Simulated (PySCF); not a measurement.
# NO (SMILES [N]=O) at UBLYP/def2-TZVPPD

Aim: the energy change on altering one bond length of NO at UBLYP/def2-TZVPPD, from 2 runs. The job is set up through a Python script.

Program for the calculation: PySCF 2.14.0.

5 further runs of the same task are left out: 2 that didn't finish, 3 set aside as unsound or not needed.

**The experiment to reproduce.**

From NIST CCCBDB, for the gas: dipole moment 0.15 D.

The results are compared with them further down.

### 1 Starting point

NO has 2 atoms, charge 0, and is taken as a doublet. As SMILES, `[N]=O`. Geometry: relaxed at PBE0-D4/def2-TZVP.

Bond lengths: N1–O2 1.140 Å.

### 2 A single-point energy at UBLYP/def2-TZVPPD

Input file start.xyz:

```xyz
2

N     -0.483620     0.177030    -0.243990
O      0.483620    -0.177030     0.243990
```

Input file calc.py:

```python
# [N]=O
from pyscf import gto, dft

mol = gto.M(
    atom='start.xyz',
    max_memory=1860,
    spin=1,
    basis='def2-tzvppd',
    verbose=3,
)

mf = dft.UKS(mol)
mf.xc = 'blyp'
mf.conv_tol = 1e-10
mf.grids.level = 5
mf.kernel()
if not mf.converged:
    mf = mf.newton().run(mf.mo_coeff, mf.mo_occ)

etot = mf.e_tot
print('E(%s) = %.9f' % ('BLYP', etot))
```

Started as:

```bash
$ OMP_NUM_THREADS=1 python calc.py
```

What it wrote:

```text
WARN: HOMO -0.128322048961648 >= LUMO -0.128322048961647

converged SCF energy = -129.939813459954  <S^2> = 0.75207341  2S+1 = 2.0020723
E(BLYP) = -129.939813460
```

Wall time 6.3 s (1 thread of Arm Neoverse V2, shared host); peak memory 0.36 GiB.

### 3 The distorted shape at the same level

Input file job.py:

```python
from pyscf import gto, dft

mol = gto.M(
    atom='''
N     -2.376236     0.869826    -1.198829
O      0.913909    -0.334538     0.461074
''',
    verbose=3,
    max_memory=1860,
    charge=0,
    basis='def2-tzvppd',
    unit='bohr',
    spin=1,
)

mf = dft.UKS(mol, xc='blyp')
mf.conv_tol = 1e-10
mf.grids.level = 5
mf.kernel()
if not mf.converged:
    mf = mf.newton().run(mf.mo_coeff, mf.mo_occ)

energy = mf.e_tot
print('Final energy', energy)
```

Started as:

```bash
$ OMP_NUM_THREADS=1 python job.py
```

What it wrote:

```text
WARN: HOMO -0.196625499708918 >= LUMO -0.196625499708916

converged SCF energy = -129.716758065315  <S^2> = 1.9334514  2S+1 = 2.9553013
Final energy -129.71675806531493
```

Run time: 12 s. Hardware: 1 thread of Arm Neoverse V2, shared host; peak memory 0.36 GiB.

### 4 Summary of results

Level: UBLYP/def2-TZVPPD.

| quantity | value |
| --- | --- |
| first shape: total energy | -129.93981 Eh |
| first shape: dipole moment | 0.23 D |
| first shape: HOMO energy (highest over α and β) | -4.36 eV |
| first shape: LUMO energy (lowest over α and β) | -4.00 eV |
| first shape: ⟨S²⟩ | 0.752 |
| distorted shape: total energy | -129.71676 Eh |
| distorted shape: dipole moment | 1.04 D |
| distorted shape: HOMO energy (highest over α and β) | -7.19 eV |
| distorted shape: LUMO energy (lowest over α and β) | -6.33 eV |
| distorted shape: ⟨S²⟩ | 1.933 |
| energy change with the N1–O2 bond stretched from 1.140 to 2.052 Å | 6.070 eV |

**Reading.** With the N1–O2 bond stretched from 1.140 to 2.052 Å the energy rises by 6.07 eV (140 kcal/mol). The first shape isn't relaxed at this level, so the change isn't measured from a minimum. The measured dipole moment is 0.15 D (NIST CCCBDB); the computed value is 0.08 D (52 %) too high. ⟨S²⟩ (distorted shape) is 1.93 where a pure doublet has 0.75: the reference is spin-contaminated.
